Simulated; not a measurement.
# SiHF (triplet): wB97M-V, B2PLYP, RPA-PBE over vertical spin and charge gaps and displaced geometries, cc-pVDZ

Aim: run SiHF (triplet) with these functionals over vertical spin and charge gaps and displaced geometries, and hold them against the top wave-function level at the same points.

Computed with an electronic-structure code, Gaussian basis. Level: cc-pVDZ, all electrons in the functionals, frozen cores in the correlation of double hybrids and RPA.

To be run: wB97M-V, B2PLYP, RPA-PBE, at charge 0, triplet; charge 0, singlet; charge 0, quintet; charge 1, doublet; charge 1, quartet; displaced geometry v1; displaced geometry v2.

37 further runs of the same task are left out: 14 for a known fault of the program, 12 that didn't finish, 11 set aside as unsound or not needed.

## (1) The geometry

The geometry is a PBE0/def2-TZVP stationary point (not a proven minimum).

3 atoms, charge 0, spin multiplicity 3.

Atoms are counted from 1 here; the program's logs count them from 0.

Bond lengths: Si1–F2 1.606 Å, Si1–H3 1.493 Å. Angles: F2–Si1–H3 114.0°.

No dispersion term is added; wB97M-V holds VV10 nonlocal correlation.

The geometry shown and the zero of energy belong to the point charge 0, triplet. The yardstick, UCCSDT(Q), and other wave-function levels (R restricted, U unrestricted, valence and pair active spaces) come from earlier runs.

## (2) wB97M-V, charge 0, triplet

Input file in.yaml:

```yaml
crystal:
  periodic: [false, false, false]
  atoms:
    - {symbol: Si, position_ang: [0.000000, -0.099697, 0.614355]}
    - {symbol: F, position_ang: [0.000000, 0.084478, -0.981128]}
    - {symbol: H, position_ang: [0.000000, 1.185681, 1.374490]}
basis:
  gaussian: {orbitals: cc-pVDZ}
magnetization: {spin_polarized: true, initial_magnetization: 2}
hamiltonian: {xc: {name: wB97M-V}}
output: {orbitals: {seedname: orbitals}}
```

Launch:

```console
$ dft run in.yaml --threads 1 --pin off --events-out ev --progress --plain --max-ram 2393MiB
```

Standard output, shortened:

```text
Functional definition: wB97M-V
  name "wB97M-V"
  cite "Mardirossian & Head-Gordon, J. Chem. Phys. 144, 214110 (2016) doi:10.1063/1.4952647"
  cite "Becke, J. Chem. Phys. 107, 8554 (1997) doi:10.1063/1.475007"
  cite "Vydrov & Van Voorhis, J. Chem. Phys. 133, 244103 (2010) doi:10.1063/1.3521275"
  # Of w^i u^j: cxij and so on, Table III.
[...]
  gx(w, u) = 1 - cx + cx01*u + cx10*w
  gss(w, u) = css00 + css04*u^4 + css10*w + css20*w^2 + css43*w^4*u^3
  gos(w, u) = cos00 + cos10*w + (cos20 + cos21*u)*w^2 + (cos60 + cos61*u)*w^6
[...]
      + integral(e_c_pw_mod_opposite_spin*gos(b97_w_opposite, b97_u_opposite)) + vv10(b, c)
357 factors; integrals over basis functions are off by at most 1.0e-3 eV
105 factors; integrals over basis functions are off by at most 9.1e-6 eV
[...]
mean field -10607.27922015 eV, -389.8103214686 hartree, gradient 5.7e-5 eV, S^2 2.001602; 0 other end points of the search recorded, 0 dependent functions left out
reference -10607.27924771 eV, -389.8103224812 hartree; 13, 11 occupied and 24, 26 virtual orbitals, 357 factors
Total energy: -10607.27924771 eV, -389.8103224812 hartree
```

Wall time 3.2 s (1 thread of Arm Neoverse V2, shared host).

From the report: ⟨S²⟩ of the determinant 2.002 (pure triplet: 2.00).

## (3) wB97M-V, charge 0, singlet

in.yaml, as its differences from that of step 2:

```diff
@@ -8,3 +8,3 @@
   gaussian: {orbitals: cc-pVDZ}
-magnetization: {spin_polarized: true, initial_magnetization: 2}
+magnetization: {spin_polarized: true, initial_magnetization: 0}
 hamiltonian: {xc: {name: wB97M-V}}
```

The command is unchanged.

Standard output, shortened:

```text
Functional definition: wB97M-V
  name "wB97M-V"
  cite "Mardirossian & Head-Gordon, J. Chem. Phys. 144, 214110 (2016) doi:10.1063/1.4952647"
  cite "Becke, J. Chem. Phys. 107, 8554 (1997) doi:10.1063/1.475007"
  cite "Vydrov & Van Voorhis, J. Chem. Phys. 133, 244103 (2010) doi:10.1063/1.3521275"
  # Of w^i u^j: cxij and so on, Table III.
[...]
  gx(w, u) = 1 - cx + cx01*u + cx10*w
  gss(w, u) = css00 + css04*u^4 + css10*w + css20*w^2 + css43*w^4*u^3
  gos(w, u) = cos00 + cos10*w + (cos20 + cos21*u)*w^2 + (cos60 + cos61*u)*w^6
[...]
      + integral(e_c_pw_mod_opposite_spin*gos(b97_w_opposite, b97_u_opposite)) + vv10(b, c)
357 factors; integrals over basis functions are off by at most 1.0e-3 eV
105 factors; integrals over basis functions are off by at most 9.1e-6 eV
[...]
mean field -10608.90639464 eV, -389.8701190280 hartree, gradient 2.1e-5 eV, S^2 0.000000; 1 other end points of the search recorded, 0 dependent functions left out
reference -10608.90642291 eV, -389.8701200668 hartree; 12, 12 occupied and 25, 25 virtual orbitals, 357 factors
Total energy: -10608.90642291 eV, -389.8701200668 hartree
```

Run time: 3 s. Hardware: 1 thread of Arm Neoverse V2, shared host.

From the report: ⟨S²⟩ of the determinant 0.000 (pure singlet: 0.00).

From charge 0, triplet: -157.0 kJ/mol.

## (4) wB97M-V, charge 0, quintet

in.yaml, as its differences from that of step 3:

```diff
@@ -8,4 +8,4 @@
   gaussian: {orbitals: cc-pVDZ}
-magnetization: {spin_polarized: true, initial_magnetization: 0}
+magnetization: {spin_polarized: true, initial_magnetization: 4}
 hamiltonian: {xc: {name: wB97M-V}}
-output: {orbitals: {seedname: orbitals}}
+output: {forces: true, orbitals: {seedname: orbitals}}
```

Same command.

Standard output, shortened:

```text
Functional definition: wB97M-V
  name "wB97M-V"
  cite "Mardirossian & Head-Gordon, J. Chem. Phys. 144, 214110 (2016) doi:10.1063/1.4952647"
  cite "Becke, J. Chem. Phys. 107, 8554 (1997) doi:10.1063/1.475007"
  cite "Vydrov & Van Voorhis, J. Chem. Phys. 133, 244103 (2010) doi:10.1063/1.3521275"
  # Of w^i u^j: cxij and so on, Table III.
[...]
  gx(w, u) = 1 - cx + cx01*u + cx10*w
  gss(w, u) = css00 + css04*u^4 + css10*w + css20*w^2 + css43*w^4*u^3
  gos(w, u) = cos00 + cos10*w + (cos20 + cos21*u)*w^2 + (cos60 + cos61*u)*w^6
[...]
      + integral(e_c_pw_mod_opposite_spin*gos(b97_w_opposite, b97_u_opposite)) + vv10(b, c)
357 factors; integrals over basis functions are off by at most 1.0e-3 eV
105 factors; integrals over basis functions are off by at most 9.1e-6 eV
[...]
mean field -10597.85490360 eV, -389.4639842234 hartree, gradient 1.5e-5 eV, S^2 6.003470; 5 other end points of the search recorded, 0 dependent functions left out
[...]
reference -10597.85493122 eV, -389.4639852383 hartree; 14, 10 occupied and 23, 27 virtual orbitals, 357 factors
Total energy: -10597.85493122 eV, -389.4639852383 hartree
Atom 0 at     0.000000    -0.099697     0.614355 Å, force     0.000000    -3.394112     4.385254 eV/Å
Atom 1 at     0.000000     0.084478    -0.981128 Å, force    -0.000000     0.554652    -6.275087 eV/Å
Atom 2 at     0.000000     1.185681     1.374490 Å, force    -0.000000     2.839460     1.889833 eV/Å
Dipole moment:    -0.000000     0.151402     0.241591 e Å
```

Run time: 6.5 s. Hardware: 1 thread of Arm Neoverse V2, shared host.

From the report: ⟨S²⟩ of the determinant 6.003 (pure quintet: 6.00).

From charge 0, triplet: +909.3 kJ/mol.

## (5) wB97M-V, charge 1, doublet

in.yaml, as its differences from that of step 4:

```diff
@@ -8,3 +8,4 @@
   gaussian: {orbitals: cc-pVDZ}
-magnetization: {spin_polarized: true, initial_magnetization: 4}
+total_charge: 1
+magnetization: {spin_polarized: true, initial_magnetization: 1}
 hamiltonian: {xc: {name: wB97M-V}}
```

Launched as before.

Standard output, shortened:

```text
Functional definition: wB97M-V
  name "wB97M-V"
  cite "Mardirossian & Head-Gordon, J. Chem. Phys. 144, 214110 (2016) doi:10.1063/1.4952647"
  cite "Becke, J. Chem. Phys. 107, 8554 (1997) doi:10.1063/1.475007"
  cite "Vydrov & Van Voorhis, J. Chem. Phys. 133, 244103 (2010) doi:10.1063/1.3521275"
  # Of w^i u^j: cxij and so on, Table III.
[...]
  gx(w, u) = 1 - cx + cx01*u + cx10*w
  gss(w, u) = css00 + css04*u^4 + css10*w + css20*w^2 + css43*w^4*u^3
  gos(w, u) = cos00 + cos10*w + (cos20 + cos21*u)*w^2 + (cos60 + cos61*u)*w^6
[...]
      + integral(e_c_pw_mod_opposite_spin*gos(b97_w_opposite, b97_u_opposite)) + vv10(b, c)
357 factors; integrals over basis functions are off by at most 1.0e-3 eV
105 factors; integrals over basis functions are off by at most 9.1e-6 eV
[...]
mean field -10599.74558210 eV, -389.5334653764 hartree, gradient 4.6e-5 eV, S^2 0.753624; 0 other end points of the search recorded, 0 dependent functions left out
[...]
reference -10599.74561036 eV, -389.5334664152 hartree; 12, 11 occupied and 25, 26 virtual orbitals, 357 factors
Total energy: -10599.74561036 eV, -389.5334664152 hartree
Atom 0 at     0.000000    -0.099697     0.614355 Å, force     0.000000    -0.539717    -0.591410 eV/Å
Atom 1 at     0.000000     0.084478    -0.981128 Å, force    -0.000000     0.016201     0.352421 eV/Å
Atom 2 at     0.000000     1.185681     1.374490 Å, force    -0.000000     0.523516     0.238989 eV/Å
Dipole moment:    -0.000000    -0.046210     0.851840 e Å
```

It took 3.9 s on 1 thread of Arm Neoverse V2, shared host.

From the report: ⟨S²⟩ of the determinant 0.754 (pure doublet: 0.75).

From charge 0, triplet: +726.9 kJ/mol.

## (6) wB97M-V, charge 1, quartet

in.yaml, as its differences from that of step 5:

```diff
@@ -9,3 +9,3 @@
 total_charge: 1
-magnetization: {spin_polarized: true, initial_magnetization: 1}
+magnetization: {spin_polarized: true, initial_magnetization: 3}
 hamiltonian: {xc: {name: wB97M-V}}
```

Launched as before.

Standard output, shortened:

```text
Functional definition: wB97M-V
  name "wB97M-V"
  cite "Mardirossian & Head-Gordon, J. Chem. Phys. 144, 214110 (2016) doi:10.1063/1.4952647"
  cite "Becke, J. Chem. Phys. 107, 8554 (1997) doi:10.1063/1.475007"
  cite "Vydrov & Van Voorhis, J. Chem. Phys. 133, 244103 (2010) doi:10.1063/1.3521275"
  # Of w^i u^j: cxij and so on, Table III.
[...]
  gx(w, u) = 1 - cx + cx01*u + cx10*w
  gss(w, u) = css00 + css04*u^4 + css10*w + css20*w^2 + css43*w^4*u^3
  gos(w, u) = cos00 + cos10*w + (cos20 + cos21*u)*w^2 + (cos60 + cos61*u)*w^6
[...]
      + integral(e_c_pw_mod_opposite_spin*gos(b97_w_opposite, b97_u_opposite)) + vv10(b, c)
357 factors; integrals over basis functions are off by at most 1.0e-3 eV
105 factors; integrals over basis functions are off by at most 9.1e-6 eV
[...]
mean field -10592.84906578 eV, -389.2800230763 hartree, gradient 2.7e-5 eV, S^2 3.757789; 3 other end points of the search recorded, 0 dependent functions left out
[...]
reference -10592.84909338 eV, -389.2800240908 hartree; 13, 10 occupied and 24, 27 virtual orbitals, 357 factors
Total energy: -10592.84909338 eV, -389.2800240908 hartree
Atom 0 at     0.000000    -0.099697     0.614355 Å, force     0.000000    -4.969102     1.662356 eV/Å
Atom 1 at     0.000000     0.084478    -0.981128 Å, force    -0.000000     1.264757    -2.664956 eV/Å
Atom 2 at     0.000000     1.185681     1.374490 Å, force    -0.000000     3.704345     1.002600 eV/Å
Dipole moment:    -0.000000     0.187835     0.742283 e Å
```

It took 5.5 s on 1 thread of Arm Neoverse V2, shared host.

From the report: ⟨S²⟩ of the determinant 3.758 (pure quartet: 3.75).

From charge 0, triplet: +1392.3 kJ/mol.

## (7) wB97M-V, displaced geometry v1

Input file in.yaml:

```yaml
crystal:
  periodic: [false, false, false]
  atoms:
    - {symbol: Si, position_ang: [-0.000659, -0.094225, 0.619888]}
    - {symbol: F, position_ang: [-0.001492, 0.073808, -0.986748]}
    - {symbol: H, position_ang: [0.046472, 1.234321, 1.326256]}
basis:
  gaussian: {orbitals: cc-pVDZ}
magnetization: {spin_polarized: true, initial_magnetization: 2}
hamiltonian: {xc: {name: wB97M-V}}
output: {forces: true, orbitals: {seedname: orbitals}}
```

Launched as before.

Standard output, shortened:

```text
Functional definition: wB97M-V
  name "wB97M-V"
  cite "Mardirossian & Head-Gordon, J. Chem. Phys. 144, 214110 (2016) doi:10.1063/1.4952647"
  cite "Becke, J. Chem. Phys. 107, 8554 (1997) doi:10.1063/1.475007"
  cite "Vydrov & Van Voorhis, J. Chem. Phys. 133, 244103 (2010) doi:10.1063/1.3521275"
  # Of w^i u^j: cxij and so on, Table III.
[...]
  gx(w, u) = 1 - cx + cx01*u + cx10*w
  gss(w, u) = css00 + css04*u^4 + css10*w + css20*w^2 + css43*w^4*u^3
  gos(w, u) = cos00 + cos10*w + (cos20 + cos21*u)*w^2 + (cos60 + cos61*u)*w^6
[...]
      + integral(e_c_pw_mod_opposite_spin*gos(b97_w_opposite, b97_u_opposite)) + vv10(b, c)
357 factors; integrals over basis functions are off by at most 1.0e-3 eV
105 factors; integrals over basis functions are off by at most 9.3e-6 eV
[...]
mean field -10607.29451090 eV, -389.8108833932 hartree, gradient 6.5e-5 eV, S^2 2.001732; 0 other end points of the search recorded, 0 dependent functions left out
[...]
reference -10607.29453842 eV, -389.8108844046 hartree; 13, 11 occupied and 24, 26 virtual orbitals, 357 factors
Total energy: -10607.29453842 eV, -389.8108844046 hartree
Atom 0 at    -0.000659    -0.094225     0.619888 Å, force     0.003478    -0.069800     1.449170 eV/Å
Atom 1 at    -0.001492     0.073808    -0.986748 Å, force    -0.002936     0.093891    -1.514348 eV/Å
Atom 2 at     0.046472     1.234321     1.326256 Å, force    -0.000542    -0.024091     0.065178 eV/Å
Dipole moment:    -0.000277    -0.043393     0.291984 e Å
```

It took 3.8 s on 1 thread of Arm Neoverse V2, shared host.

From the report: ⟨S²⟩ of the determinant 2.002 (pure triplet: 2.00).

From charge 0, triplet: -1.5 kJ/mol.

## (8) wB97M-V, displaced geometry v2

Input file in.yaml:

```yaml
crystal:
  periodic: [false, false, false]
  atoms:
    - {symbol: Si, position_ang: [0.066982, -0.102501, 0.609703]}
    - {symbol: F, position_ang: [-0.097892, 0.090048, -0.974186]}
    - {symbol: H, position_ang: [-0.021271, 1.158827, 1.373252]}
basis:
  gaussian: {orbitals: cc-pVDZ}
magnetization: {spin_polarized: true, initial_magnetization: 2}
hamiltonian: {xc: {name: wB97M-V}}
output: {forces: true, orbitals: {seedname: orbitals}}
```

Same command.

Standard output, shortened:

```text
Functional definition: wB97M-V
  name "wB97M-V"
  cite "Mardirossian & Head-Gordon, J. Chem. Phys. 144, 214110 (2016) doi:10.1063/1.4952647"
  cite "Becke, J. Chem. Phys. 107, 8554 (1997) doi:10.1063/1.475007"
  cite "Vydrov & Van Voorhis, J. Chem. Phys. 133, 244103 (2010) doi:10.1063/1.3521275"
  # Of w^i u^j: cxij and so on, Table III.
[...]
  gx(w, u) = 1 - cx + cx01*u + cx10*w
  gss(w, u) = css00 + css04*u^4 + css10*w + css20*w^2 + css43*w^4*u^3
  gos(w, u) = cos00 + cos10*w + (cos20 + cos21*u)*w^2 + (cos60 + cos61*u)*w^6
[...]
      + integral(e_c_pw_mod_opposite_spin*gos(b97_w_opposite, b97_u_opposite)) + vv10(b, c)
356 factors; integrals over basis functions are off by at most 1.3e-3 eV
105 factors; integrals over basis functions are off by at most 9.6e-6 eV
[...]
mean field -10607.26989445 eV, -389.8099787552 hartree, gradient 5.6e-5 eV, S^2 2.001505; 0 other end points of the search recorded, 0 dependent functions left out
[...]
reference -10607.26992197 eV, -389.8099797666 hartree; 13, 11 occupied and 24, 26 virtual orbitals, 356 factors
Total energy: -10607.26992197 eV, -389.8099797666 hartree
Atom 0 at     0.066982    -0.102501     0.609703 Å, force     0.226668    -0.623954     1.677755 eV/Å
Atom 1 at    -0.097892     0.090048    -0.974186 Å, force    -0.199858     0.224912    -1.931783 eV/Å
Atom 2 at    -0.021271     1.158827     1.373252 Å, force    -0.026810     0.399042     0.254027 eV/Å
Dipole moment:     0.029691    -0.039536     0.278465 e Å
```

Run time: 3.7 s. Hardware: 1 thread of Arm Neoverse V2, shared host.

From the report: ⟨S²⟩ of the determinant 2.002 (pure triplet: 2.00).

From charge 0, triplet: +0.9 kJ/mol.

## (9) B2PLYP, charge 0, triplet

Input file in.yaml:

```yaml
crystal:
  periodic: [false, false, false]
  atoms:
    - {symbol: Si, position_ang: [0.000000, -0.099697, 0.614355]}
    - {symbol: F, position_ang: [0.000000, 0.084478, -0.981128]}
    - {symbol: H, position_ang: [0.000000, 1.185681, 1.374490]}
basis:
  gaussian: {orbitals: cc-pVDZ}
magnetization: {spin_polarized: true, initial_magnetization: 2}
hamiltonian: {xc: {name: B2PLYP}}
correlation: {electrons: outside_noble_gas}
```

The command is unchanged.

Standard output, shortened:

```text
Functional definition: B2PLYP
  name "B2PLYP"
  cite "Grimme, J. Chem. Phys. 124, 034108 (2006) doi:10.1063/1.2148954"
  cite "Becke, Phys. Rev. A 38, 3098 (1988) doi:10.1103/PhysRevA.38.3098"
  cite "Lee, Yang & Parr, Phys. Rev. B 37, 785 (1988) doi:10.1103/PhysRevB.37.785"
[...]
357 factors; integrals over basis functions are off by at most 1.0e-3 eV
[...]
mean field -10601.08098075 eV, -389.5825403720 hartree, gradient 2.6e-6 eV, S^2 2.003592; 0 other end points of the search recorded, 0 dependent functions left out
6 core orbitals not correlated: weight in the atoms' cores, before any rotation towards them, 1.000 or more for the frozen orbitals, at most 0.000 for the correlated occupied ones
reference -10601.08109100 eV, -389.5825444236 hartree; 7, 5 occupied and 24, 26 virtual orbitals, 357 factors
second order -8.30330466 eV of doubles, -0.00000000 eV of singles
Total energy: -10603.32298326 eV, -389.6649324444 hartree
```

Run time: 0.87 s. Hardware: 1 thread of Arm Neoverse V2, shared host.

From the report: ⟨S²⟩ of the determinant 2.004 (pure triplet: 2.00).

## (10) B2PLYP, charge 0, singlet

in.yaml, as its differences from that of step 9:

```diff
@@ -8,3 +8,3 @@
   gaussian: {orbitals: cc-pVDZ}
-magnetization: {spin_polarized: true, initial_magnetization: 2}
+magnetization: {spin_polarized: true, initial_magnetization: 0}
 hamiltonian: {xc: {name: B2PLYP}}
```

Same command.

Standard output, shortened:

```text
Functional definition: B2PLYP
  name "B2PLYP"
  cite "Grimme, J. Chem. Phys. 124, 034108 (2006) doi:10.1063/1.2148954"
  cite "Becke, Phys. Rev. A 38, 3098 (1988) doi:10.1103/PhysRevA.38.3098"
  cite "Lee, Yang & Parr, Phys. Rev. B 37, 785 (1988) doi:10.1103/PhysRevB.37.785"
[...]
357 factors; integrals over basis functions are off by at most 1.0e-3 eV
[...]
mean field -10602.27852685 eV, -389.6265493793 hartree, gradient 3.7e-7 eV, S^2 0.040095; 4 other end points of the search recorded, 0 dependent functions left out
6 core orbitals not correlated: weight in the atoms' cores, before any rotation towards them, 1.000 or more for the frozen orbitals, at most 0.000 for the correlated occupied ones
reference -10602.27863584 eV, -389.6265533846 hartree; 6, 6 occupied and 25, 25 virtual orbitals, 357 factors
second order -8.92145763 eV of doubles, -0.00000000 eV of singles
Total energy: -10604.68742940 eV, -389.7150749151 hartree
```

It took 2.7 s on 1 thread of Arm Neoverse V2, shared host.

From the report: ⟨S²⟩ of the determinant 0.040 (pure singlet: 0.00).

From charge 0, triplet: -131.6 kJ/mol.

## (11) B2PLYP, charge 0, quintet

in.yaml, as its differences from that of step 10:

```diff
@@ -8,3 +8,3 @@
   gaussian: {orbitals: cc-pVDZ}
-magnetization: {spin_polarized: true, initial_magnetization: 0}
+magnetization: {spin_polarized: true, initial_magnetization: 4}
 hamiltonian: {xc: {name: B2PLYP}}
```

Same command.

Standard output, shortened:

```text
Functional definition: B2PLYP
  name "B2PLYP"
  cite "Grimme, J. Chem. Phys. 124, 034108 (2006) doi:10.1063/1.2148954"
  cite "Becke, Phys. Rev. A 38, 3098 (1988) doi:10.1103/PhysRevA.38.3098"
  cite "Lee, Yang & Parr, Phys. Rev. B 37, 785 (1988) doi:10.1103/PhysRevB.37.785"
[...]
357 factors; integrals over basis functions are off by at most 1.0e-3 eV
[...]
mean field -10591.75726857 eV, -389.2399002691 hartree, gradient 1.3e-6 eV, S^2 6.005663; 6 other end points of the search recorded, 0 dependent functions left out
6 core orbitals not correlated: weight in the atoms' cores, before any rotation towards them, 1.000 or more for the frozen orbitals, at most 0.000 for the correlated occupied ones
reference -10591.75737924 eV, -389.2399043361 hartree; 8, 4 occupied and 23, 27 virtual orbitals, 357 factors
second order -8.25114322 eV of doubles, -0.00000000 eV of singles
Total energy: -10593.98518791 eV, -389.3217747946 hartree
```

Run time: 1.6 s. Hardware: 1 thread of Arm Neoverse V2, shared host.

From the report: ⟨S²⟩ of the determinant 6.006 (pure quintet: 6.00).

From charge 0, triplet: +901.0 kJ/mol.

## (12) B2PLYP, charge 1, doublet

in.yaml, as its differences from that of step 11:

```diff
@@ -8,3 +8,4 @@
   gaussian: {orbitals: cc-pVDZ}
-magnetization: {spin_polarized: true, initial_magnetization: 4}
+total_charge: 1
+magnetization: {spin_polarized: true, initial_magnetization: 1}
 hamiltonian: {xc: {name: B2PLYP}}
```

The command is unchanged.

Standard output, shortened:

```text
Functional definition: B2PLYP
  name "B2PLYP"
  cite "Grimme, J. Chem. Phys. 124, 034108 (2006) doi:10.1063/1.2148954"
  cite "Becke, Phys. Rev. A 38, 3098 (1988) doi:10.1103/PhysRevA.38.3098"
  cite "Lee, Yang & Parr, Phys. Rev. B 37, 785 (1988) doi:10.1103/PhysRevB.37.785"
[...]
357 factors; integrals over basis functions are off by at most 1.0e-3 eV
[...]
mean field -10593.41737833 eV, -389.3009081776 hartree, gradient 5.0e-6 eV, S^2 0.758512; 2 other end points of the search recorded, 0 dependent functions left out
6 core orbitals not correlated: weight in the atoms' cores, before any rotation towards them, 1.000 or more for the frozen orbitals, at most 0.000 for the correlated occupied ones
reference -10593.41747809 eV, -389.3009118437 hartree; 6, 5 occupied and 25, 26 virtual orbitals, 357 factors
second order -8.41885831 eV of doubles, -0.00000000 eV of singles
Total energy: -10595.69056984 eV, -389.3844464245 hartree
```

Run time: 1.4 s. Hardware: 1 thread of Arm Neoverse V2, shared host.

From the report: ⟨S²⟩ of the determinant 0.759 (pure doublet: 0.75).

From charge 0, triplet: +736.4 kJ/mol.

## (13) B2PLYP, charge 1, quartet

in.yaml, as its differences from that of step 12:

```diff
@@ -9,3 +9,3 @@
 total_charge: 1
-magnetization: {spin_polarized: true, initial_magnetization: 1}
+magnetization: {spin_polarized: true, initial_magnetization: 3}
 hamiltonian: {xc: {name: B2PLYP}}
```

The command is unchanged.

Standard output, shortened:

```text
Functional definition: B2PLYP
  name "B2PLYP"
  cite "Grimme, J. Chem. Phys. 124, 034108 (2006) doi:10.1063/1.2148954"
  cite "Becke, Phys. Rev. A 38, 3098 (1988) doi:10.1103/PhysRevA.38.3098"
  cite "Lee, Yang & Parr, Phys. Rev. B 37, 785 (1988) doi:10.1103/PhysRevB.37.785"
[...]
357 factors; integrals over basis functions are off by at most 1.0e-3 eV
[...]
mean field -10586.94368961 eV, -389.0630045051 hartree, gradient 5.4e-6 eV, S^2 3.765205; 6 other end points of the search recorded, 0 dependent functions left out
6 core orbitals not correlated: weight in the atoms' cores, before any rotation towards them, 1.000 or more for the frozen orbitals, at most 0.000 for the correlated occupied ones
reference -10586.94379470 eV, -389.0630083669 hartree; 7, 4 occupied and 24, 27 virtual orbitals, 357 factors
second order -7.94878655 eV of doubles, -0.00000000 eV of singles
Total energy: -10589.08996707 eV, -389.1418787468 hartree
```

Wall time 2.3 s (1 thread of Arm Neoverse V2, shared host).

From the report: ⟨S²⟩ of the determinant 3.765 (pure quartet: 3.75).

From charge 0, triplet: +1373.3 kJ/mol.

(Continued in part 2 of 2.)
